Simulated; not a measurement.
Question: TiPbO$_{3}$ (cubic perovskite, Pm-3m) is relaxed with PBE (plane waves, PAW). What lattice parameters of the conventional cell result?

Answer: a = 3.967 Å.

Question: Is it a metal or does it have a gap at this level?

Answer: A gap of 1.66 eV.

Measured, for comparison: a (Å) 3.930 [0 K or low temperature; 0 K; as given in D. I. Bilc, R. Orlando, R. Shaltaf et al., Physical Review B (2008), arXiv:0805.0753] against 3.967. The calculation is for a static lattice.

This is a known high-temperature phase of the composition, computed here at zero pressure and temperature. The PBE relaxation kept the symmetry of its start; its stability against distortions is not shown here. No spin polarisation was allowed. Spin–orbit coupling is left out wherever it is not named.

Potentials: the later of the program's two PAW sets.
